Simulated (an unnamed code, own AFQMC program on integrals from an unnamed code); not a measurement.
# AlNH (doublet): AFQMC on the coupled-cluster ladder at angle Al1–N2–H3 = 124.7°, cc-pVDZ

How near does AFQMC come to the top of the ladder for AlNH (doublet)?

The runs use the unnamed code, Gaussian basis, and an in-house AFQMC program on its integrals; all values are calculated; cc-pVDZ, frozen cores.

Plan: PBE (unrestricted); r2SCAN (unrestricted); PBE0 (unrestricted); B3LYP (unrestricted); wB97M-V (unrestricted); B2PLYP (unrestricted); CCSD(T) on UHF; CCSDT(Q) on UHF; Phaseless AFQMC, CISD trial on UHF; Free-projection AFQMC, single-determinant trial on UHF; Free-projection AFQMC, CISD trial on UHF.

10 further runs of the same task are left out: 10 that didn't finish.

**1. What is computed**

The geometry derives from a PBE0/def2-TZVP stationary point (not a proven minimum). One angle is set to the value named; bond lengths are kept.

3 atoms, charge 0, spin multiplicity 2.

Atoms are counted from 1 here; the program's logs count them from 0.

Bond lengths: Al1–N2 1.737 Å, N2–H3 1.016 Å. Angles: Al1–N2–H3 124.7°.

**2. PBE (unrestricted)**

Contents of in.yaml:

```yaml
crystal:
  periodic: [false, false, false]
  atoms:
    - {symbol: Al, position_ang: [0.000000, 0.064423, 0.632099]}
    - {symbol: N, position_ang: [0.000000, -0.166208, -1.089952]}
    - {symbol: H, position_ang: [0.000000, 0.585141, -1.774300]}
basis:
  gaussian: {orbitals: cc-pVDZ}
magnetization: {spin_polarized: true, initial_magnetization: 1}
hamiltonian: {xc: {name: PBE}}
output: {orbitals: {seedname: orbitals}}
```

On the command line:

```sh
> dft run in.yaml --threads 1 --pin off --events-out ev --progress --plain --max-ram 1382MiB
```

Standard output:

```text
Functional definition: PBE
  name "PBE"
  cite "Perdew, Burke & Ernzerhof, Phys. Rev. Lett. 77, 3865 (1996) doi:10.1103/PhysRevLett.77.3865"
  parent pbe
  parameter kappa = 0.804
  parameter beta = 0.06672455060314922
  exchange = pbe_x(kappa = kappa, mu = beta*pi^2/3)
  correlation = pbe_c(beta = beta)
362 factors; integrals over basis functions are off by at most 1.2e-3 eV
mean field evaluation 1: about -8078.5858 eV, gradient 5.7e1 eV
mean field evaluation 2: about -7925.6533 eV, gradient 1.1e2 eV
mean field evaluation 4: about -8082.2125 eV, gradient 4.4e1 eV
mean field evaluation 8: about -8095.6905 eV, gradient 3.9e-1 eV
mean field evaluation 16: about -8095.6909 eV, gradient 2.2e-4 eV
mean field evaluation 32: about -8095.1856 eV, gradient 9.4e-1 eV
mean field -8095.69094624 eV, -297.5111548179 hartree, gradient 1.8e-5 eV, S^2 0.766207; 4 other end points of the search recorded, 0 dependent functions left out
reference -8095.69097507 eV, -297.5111558772 hartree; 11, 10 occupied and 26, 27 virtual orbitals, 362 factors
Total energy: -8095.69097507 eV, -297.5111558772 hartree
```

Run time: 1.7 s. Hardware: 1 thread of Intel Xeon Platinum 8259CL at 2.50GHz (Skylake/Cascade Lake), shared host.

From the report: ⟨S²⟩ of the determinant 0.766 (pure doublet: 0.75).

**3. r2SCAN (unrestricted)**

Changes to in.yaml since step 2:

```diff
@@ -9,3 +9,2 @@
 magnetization: {spin_polarized: true, initial_magnetization: 1}
-hamiltonian: {xc: {name: PBE}}
-output: {orbitals: {seedname: orbitals}}
+hamiltonian: {xc: {name: r2SCAN}}
```

Same command.

Standard output:

```text
Functional definition: r2SCAN
  name "r2SCAN"
  cite "Furness, Kaplan, Ning, Perdew & Sun, J. Phys. Chem. Lett. 11, 8208 (2020) doi:10.1021/acs.jpclett.0c02405"
  cite "Furness, Kaplan, Ning, Perdew & Sun, J. Phys. Chem. Lett. 11, 9248 (2020) doi:10.1021/acs.jpclett.0c03077"
  parent r2scan
  parameter k0 = 0.174
  parameter k1 = 0.065
  parameter a1 = 4.9479
  exchange = r2scan_x(k0 = k0, k1 = k1, a1 = a1)
  correlation = r2scan_c
362 factors; integrals over basis functions are off by at most 1.2e-3 eV
mean field evaluation 1: about -8084.6139 eV, gradient 5.3e1 eV
mean field evaluation 2: about -7944.7816 eV, gradient 1.1e2 eV
mean field evaluation 4: about -8092.1189 eV, gradient 3.3e1 eV
mean field evaluation 8: about -8099.5319 eV, gradient 2.1e-1 eV
mean field evaluation 16: about -8099.5344 eV, gradient 8.9e-4 eV
mean field evaluation 32: about -8099.0926 eV, gradient 2.7e-4 eV
mean field -8099.53441483 eV, -297.6523996833 hartree, gradient 2.4e-6 eV, S^2 0.799800; 4 other end points of the search recorded, 0 dependent functions left out
reference -8099.53442690 eV, -297.6524001270 hartree; 11, 10 occupied and 26, 27 virtual orbitals, 362 factors
Total energy: -8099.53442690 eV, -297.6524001270 hartree
```

Wall time 3.5 s (1 thread of Intel Xeon Platinum 8259CL at 2.50GHz (Skylake/Cascade Lake), shared host).

From the report: ⟨S²⟩ of the determinant 0.800 (pure doublet: 0.75).

**4. PBE0 (unrestricted)**

Changes to in.yaml since step 3:

```diff
@@ -9,2 +9,3 @@
 magnetization: {spin_polarized: true, initial_magnetization: 1}
-hamiltonian: {xc: {name: r2SCAN}}
+hamiltonian: {xc: {name: PBE0}}
+output: {orbitals: {seedname: orbitals}}
```

Same command.

Standard output:

```text
Functional definition: PBE0
  name "PBE0"
  cite "Adamo & Barone, J. Chem. Phys. 110, 6158 (1999) doi:10.1063/1.478522"
  cite "Perdew, Burke & Ernzerhof, Phys. Rev. Lett. 77, 3865 (1996) doi:10.1103/PhysRevLett.77.3865"
  parent pbe
  parameter a = 0.25
  parameter kappa = 0.804
  parameter beta = 0.06672455060314922
  exchange = (1 - a)*pbe_x(kappa = kappa, mu = beta*pi^2/3) + a*exact_x
  correlation = pbe_c(beta = beta)
362 factors; integrals over basis functions are off by at most 1.2e-3 eV
mean field evaluation 1: about -8083.3404 eV, gradient 4.9e1 eV
mean field evaluation 2: about -7977.9681 eV, gradient 1.1e2 eV
mean field evaluation 4: about -8095.0791 eV, gradient 1.2e1 eV
mean field evaluation 8: about -8096.1258 eV, gradient 4.3e-1 eV
mean field evaluation 16: about -8096.1826 eV, gradient 1.5e-3 eV
mean field evaluation 32: about -8096.1594 eV, gradient 1.4e0 eV
mean field -8096.18263045 eV, -297.5292238792 hartree, gradient 9.2e-6 eV, S^2 0.792960; 1 other end points of the search recorded, 0 dependent functions left out
reference -8096.18265224 eV, -297.5292246801 hartree; 11, 10 occupied and 26, 27 virtual orbitals, 362 factors
Total energy: -8096.18265224 eV, -297.5292246801 hartree
```

It took 1.9 s on 1 thread of Intel Xeon Platinum 8259CL at 2.50GHz (Skylake/Cascade Lake), shared host.

From the report: ⟨S²⟩ of the determinant 0.793 (pure doublet: 0.75).

**5. B3LYP (unrestricted)**

Changes to in.yaml since step 4:

```diff
@@ -9,3 +9,2 @@
 magnetization: {spin_polarized: true, initial_magnetization: 1}
-hamiltonian: {xc: {name: PBE0}}
-output: {orbitals: {seedname: orbitals}}
+hamiltonian: {xc: {name: B3LYP}}
```

Same command.

Standard output:

```text
Functional definition: B3LYP
  name "B3LYP"
  cite "Stephens, Devlin, Chabalowski & Frisch, J. Phys. Chem. 98, 11623 (1994) doi:10.1021/j100096a001"
  cite "Becke, Phys. Rev. A 38, 3098 (1988) doi:10.1103/PhysRevA.38.3098"
  cite "Lee, Yang & Parr, Phys. Rev. B 37, 785 (1988) doi:10.1103/PhysRevB.37.785"
  cite "Vosko, Wilk & Nusair, Can. J. Phys. 58, 1200 (1980) doi:10.1139/p80-159"
  parameter a0 = 0.2
  parameter ax = 0.72
  parameter ac = 0.81
  exchange = (1 - a0 - ax)*slater_x + ax*b88_x + a0*exact_x
  correlation = (1 - ac)*vwn_rpa_c + ac*lyp_c
362 factors; integrals over basis functions are off by at most 1.2e-3 eV
mean field evaluation 1: about -8087.1715 eV, gradient 5.2e1 eV
mean field evaluation 2: about -7963.4439 eV, gradient 1.1e2 eV
mean field evaluation 4: about -8099.4796 eV, gradient 1.8e1 eV
mean field evaluation 8: about -8101.6578 eV, gradient 4.2e-1 eV
mean field evaluation 16: about -8101.6987 eV, gradient 1.0e-3 eV
mean field evaluation 32: about -8101.6798 eV, gradient 1.4e0 eV
mean field -8101.69871874 eV, -297.7319363851 hartree, gradient 5.3e-6 eV, S^2 0.777383; 1 other end points of the search recorded, 0 dependent functions left out
reference -8101.69889569 eV, -297.7319428880 hartree; 11, 10 occupied and 26, 27 virtual orbitals, 362 factors
Total energy: -8101.69889569 eV, -297.7319428880 hartree
```

It took 1.7 s on 1 thread of Intel Xeon Platinum 8259CL at 2.50GHz (Skylake/Cascade Lake), shared host.

From the report: ⟨S²⟩ of the determinant 0.777 (pure doublet: 0.75).

**6. wB97M-V (unrestricted)**

Changes to in.yaml since step 5:

```diff
@@ -9,2 +9,3 @@
 magnetization: {spin_polarized: true, initial_magnetization: 1}
-hamiltonian: {xc: {name: B3LYP}}
+hamiltonian: {xc: {name: wB97M-V}}
+output: {orbitals: {seedname: orbitals}}
```

Launched as before.

Standard output:

```text
Functional definition: wB97M-V
  name "wB97M-V"
  cite "Mardirossian & Head-Gordon, J. Chem. Phys. 144, 214110 (2016) doi:10.1063/1.4952647"
  cite "Becke, J. Chem. Phys. 107, 8554 (1997) doi:10.1063/1.475007"
  cite "Vydrov & Van Voorhis, J. Chem. Phys. 133, 244103 (2010) doi:10.1063/1.3521275"
  # Of w^i u^j: cxij and so on, Table III.
  parameter omega = 0.3/bohr
  parameter cx = 0.15
  parameter cx01 = 1.007
  parameter cx10 = 0.259
  parameter css00 = 0.443
  parameter css04 = -1.437
  parameter css10 = -4.535
  parameter css20 = -3.390
  parameter css43 = 4.278
  parameter cos00 = 1.000
  parameter cos10 = 1.358
  parameter cos20 = 2.924
  parameter cos21 = -8.812
  parameter cos60 = -1.390
  parameter cos61 = 9.142
  parameter b = 6.0
  parameter c = 0.01
  gx(w, u) = 1 - cx + cx01*u + cx10*w
  gss(w, u) = css00 + css04*u^4 + css10*w + css20*w^2 + css43*w^4*u^3
  gos(w, u) = cos00 + cos10*w + (cos20 + cos21*u)*w^2 + (cos60 + cos61*u)*w^6
  exchange = spin_sum(e_x_unif_sr(omega)*gx(b97_w, b97_u_x)) + cx*exact_x_sr(omega) + exact_x_lr(omega)
  correlation = spin_sum(e_c_pw_mod_same_spin*gss(b97_w, b97_u_same))
      + integral(e_c_pw_mod_opposite_spin*gos(b97_w_opposite, b97_u_opposite)) + vv10(b, c)
362 factors; integrals over basis functions are off by at most 1.2e-3 eV
116 factors; integrals over basis functions are off by at most 2.0e-5 eV
mean field evaluation 1: about -8090.5939 eV, gradient 4.2e1 eV
mean field evaluation 2: about -8049.8610 eV, gradient 8.6e1 eV
mean field evaluation 4: about -8099.8872 eV, gradient 1.9e0 eV
mean field evaluation 8: about -8100.0905 eV, gradient 4.7e-1 eV
mean field evaluation 16: about -8100.1186 eV, gradient 6.2e-3 eV
mean field evaluation 32: about -8099.9707 eV, gradient 2.5e0 eV
mean field -8100.11864588 eV, -297.6738697786 hartree, gradient 6.5e-6 eV, S^2 0.770919; 1 other end points of the search recorded, 0 dependent functions left out
reference -8100.11868015 eV, -297.6738710380 hartree; 11, 10 occupied and 26, 27 virtual orbitals, 362 factors
Total energy: -8100.11868015 eV, -297.6738710380 hartree
```

It took 6.5 s on 1 thread of Intel Xeon Platinum 8259CL at 2.50GHz (Skylake/Cascade Lake), shared host.

From the report: ⟨S²⟩ of the determinant 0.771 (pure doublet: 0.75).

**7. B2PLYP (unrestricted)**

Changes to in.yaml since step 6:

```diff
@@ -9,3 +9,3 @@
 magnetization: {spin_polarized: true, initial_magnetization: 1}
-hamiltonian: {xc: {name: wB97M-V}}
-output: {orbitals: {seedname: orbitals}}
+hamiltonian: {xc: {name: B2PLYP}}
+correlation: {electrons: outside_noble_gas}
```

The command is unchanged.

Standard output:

```text
Functional definition: B2PLYP
  name "B2PLYP"
  cite "Grimme, J. Chem. Phys. 124, 034108 (2006) doi:10.1063/1.2148954"
  cite "Becke, Phys. Rev. A 38, 3098 (1988) doi:10.1103/PhysRevA.38.3098"
  cite "Lee, Yang & Parr, Phys. Rev. B 37, 785 (1988) doi:10.1103/PhysRevB.37.785"
  parameter a = 0.53
  parameter c = 0.27
  exchange = (1 - a)*b88_x + a*exact_x
  correlation = (1 - c)*lyp_c + c*(mp2_os + mp2_ss)
362 factors; integrals over basis functions are off by at most 1.2e-3 eV
mean field evaluation 1: about -8084.6440 eV, gradient 4.2e1 eV
mean field evaluation 2: about -8084.6448 eV, gradient 4.2e1 eV
mean field evaluation 4: about -8092.9333 eV, gradient 1.1e1 eV
mean field evaluation 8: about -8094.4917 eV, gradient 9.7e-1 eV
mean field evaluation 16: about -8094.5525 eV, gradient 7.8e-3 eV
mean field evaluation 32: about -8094.5516 eV, gradient 1.2e-1 eV
mean field evaluation 64: about -8086.7397 eV, gradient 6.4e0 eV
mean field evaluation 96: about -8094.4655 eV, gradient 1.3e-2 eV
mean field -8094.55246477 eV, -297.4693163955 hartree, gradient 7.5e-6 eV, S^2 0.818824; 5 other end points of the search recorded, 0 dependent functions left out
6 core orbitals not correlated: weight in the atoms' cores, before any rotation towards them, 1.000 or more for the frozen orbitals, at most 0.000 for the correlated occupied ones
reference -8094.55257731 eV, -297.4693205313 hartree; 5, 4 occupied and 26, 27 virtual orbitals, 362 factors
second order -6.66361478 eV of doubles, -0.00000000 eV of singles
Total energy: -8096.35175330 eV, -297.5354390294 hartree
```

Run time: 6 s. Hardware: 1 thread of Intel Xeon Platinum 8259CL at 2.50GHz (Skylake/Cascade Lake), shared host.

From the report: ⟨S²⟩ of the determinant 0.819 (pure doublet: 0.75).

**8. CCSD(T) on UHF**

Changes to in.yaml since step 7:

```diff
@@ -9,3 +9,2 @@
 magnetization: {spin_polarized: true, initial_magnetization: 1}
-hamiltonian: {xc: {name: B2PLYP}}
-correlation: {electrons: outside_noble_gas}
+correlation: {method: ccsd_t, electrons: outside_noble_gas, hamiltonian_folder: ham}
```

Launched as before.

Standard output:

```text
Functional definition: HF
  name "HF"
  cite "Fock, Z. Phys. 61, 126 (1930) doi:10.1007/BF01340294"
  parent pbe
  exchange = exact_x
  correlation = 0
362 factors; integrals over basis functions are off by at most 1.2e-3 eV
mean field evaluation 1: about -8072.8422 eV, gradient 3.0e1 eV
mean field evaluation 2: about -8072.8444 eV, gradient 3.0e1 eV
mean field evaluation 4: about -8078.1462 eV, gradient 3.0e0 eV
mean field evaluation 8: about -8078.9386 eV, gradient 7.9e-1 eV
mean field evaluation 16: about -8078.9911 eV, gradient 5.2e-6 eV
mean field evaluation 32: about -8078.1436 eV, gradient 3.0e0 eV
mean field evaluation 64: about -8078.9911 eV, gradient 1.7e-5 eV
mean field evaluation 96: about -8079.0169 eV, gradient 4.2e-6 eV
mean field evaluation 128: about -8078.9895 eV, gradient 3.9e-1 eV
mean field evaluation 160: about -8077.8642 eV, gradient 4.6e0 eV
mean field evaluation 192: about -8075.8839 eV, gradient 4.5e0 eV
mean field evaluation 224: about -8078.8985 eV, gradient 8.3e-1 eV
mean field evaluation 256: about -8078.9665 eV, gradient 1.6e0 eV
mean field evaluation 288: about -8079.0488 eV, gradient 5.5e-2 eV
mean field evaluation 320: about -8078.0280 eV, gradient 1.2e-1 eV
mean field evaluation 352: about -8077.4770 eV, gradient 1.3e1 eV
mean field evaluation 384: about -8077.9859 eV, gradient 8.5e-1 eV
mean field evaluation 416: about -8075.5296 eV, gradient 1.4e-1 eV
mean field evaluation 448: about -8073.1248 eV, gradient 1.0e1 eV
mean field evaluation 480: about -8077.3317 eV, gradient 2.6e0 eV
mean field evaluation 512: about -8077.6818 eV, gradient 2.4e-1 eV
mean field evaluation 544: about -8077.6820 eV, gradient 2.4e-1 eV
mean field evaluation 576: about -8075.3647 eV, gradient 6.3e-3 eV
mean field evaluation 608: about -8074.8329 eV, gradient 5.8e-1 eV
mean field evaluation 640: about -8073.6978 eV, gradient 6.9e-1 eV
mean field evaluation 672: about -8073.1265 eV, gradient 3.1e0 eV
mean field evaluation 704: about -8073.1213 eV, gradient 1.6e0 eV
mean field evaluation 736: about -8069.3278 eV, gradient 3.7e0 eV
mean field evaluation 768: about -8068.7052 eV, gradient 1.2e1 eV
mean field evaluation 800: about -8076.6385 eV, gradient 1.2e-1 eV
mean field evaluation 832: about -8079.0147 eV, gradient 2.2e-2 eV
mean field evaluation 864: about -8076.8894 eV, gradient 2.6e-2 eV
mean field evaluation 896: about -8077.9535 eV, gradient 1.5e0 eV
mean field evaluation 928: about -8077.6462 eV, gradient 2.9e-1 eV
mean field evaluation 960: about -8077.6641 eV, gradient 1.6e-1 eV
mean field evaluation 992: about -8077.6642 eV, gradient 1.6e-1 eV
mean field evaluation 1024: about -8073.6962 eV, gradient 7.8e0 eV
mean field evaluation 1056: about -8078.9908 eV, gradient 1.4e-1 eV
mean field evaluation 1088: about -8079.0162 eV, gradient 7.0e-2 eV
mean field evaluation 1120: about -8078.0296 eV, gradient 9.8e-4 eV
mean field evaluation 1152: about -8079.0166 eV, gradient 1.1e-1 eV
mean field evaluation 1184: about -8079.0169 eV, gradient 1.8e-3 eV
mean field evaluation 1216: about -8077.9754 eV, gradient 2.0e-4 eV
mean field -8079.05349708 eV, -296.8997398385 hartree, gradient 2.3e-6 eV, S^2 0.934673; 21 other end points of the search recorded, 0 dependent functions left out
determinant -8079.05349708 eV, -296.8997398385 hartree, with singles and doubles -8084.68406972 eV, -297.1066595667 hartree
determinant -8079.01692842 eV, -296.8983959652 hartree, with singles and doubles -8084.63078062 eV, -297.1047012280 hartree
determinant -8078.99114957 eV, -296.8974486096 hartree, with singles and doubles -8084.78642976 eV, -297.1104212288 hartree
determinant -8078.02963178 eV, -296.8621134826 hartree, with singles and doubles -8084.34289766 eV, -297.0941217247 hartree
determinant -8077.97540022 eV, -296.8601205096 hartree, with singles and doubles -8084.57521666 eV, -297.1026592902 hartree
determinant -8076.88939085 eV, -296.8202104014 hartree, with singles and doubles -8081.69830354 eV, -296.9969346832 hartree
determinant -8076.63893758 eV, -296.8110064135 hartree, with singles and doubles -8083.01023700 eV, -297.0451473486 hartree
determinant -8076.21840421 eV, -296.7955520974 hartree, with singles and doubles -8081.06191112 eV, -296.9735476930 hartree
determinant -8075.67144695 eV, -296.7754517888 hartree, with singles and doubles -8081.27079283 eV, -296.9812239543 hartree
determinant -8079.05349708 eV, -296.8997398385 hartree, with singles and doubles -8084.76801293 eV, -297.1097444226 hartree
determinant -8079.01692842 eV, -296.8983959652 hartree, with singles and doubles -8084.63152713 eV, -297.1047286618 hartree
determinant -8078.99114957 eV, -296.8974486096 hartree, with singles and doubles -8084.82095151 eV, -297.1116898796 hartree
determinant -8078.02963178 eV, -296.8621134826 hartree, with singles and doubles -8084.54401416 eV, -297.1015126196 hartree
determinant -8077.97540022 eV, -296.8601205096 hartree, with singles and doubles -8084.65909303 eV, -297.1057416900 hartree
6 core orbitals not correlated: weight in the atoms' cores, before any rotation towards them, 1.000 or more for the frozen orbitals, at most 0.000 for the correlated occupied ones
reference -8078.99114957 eV, -296.8974486096 hartree; 5, 4 occupied and 26, 27 virtual orbitals, 362 factors
second order -4.89496690 eV of doubles, -0.00000000 eV of singles
cycle   1  -5.82979839 eV  change    3.6e-6 eV  update   3.6e-6
perturbative correction -0.21185123 eV, -0.0077853890 hartree
Total energy: -8085.03279918 eV, -297.1194751380 hartree
```

Wall time 11 s (1 thread of Intel Xeon Platinum 8259CL at 2.50GHz (Skylake/Cascade Lake), shared host).

From the report: ⟨S²⟩ of the determinant 0.956 (pure doublet: 0.75); correlation -6.0416 eV; T1 0.072; largest double amplitude 0.08.

This run also writes the integrals to the folder ham.

[end of part 1 of 2]
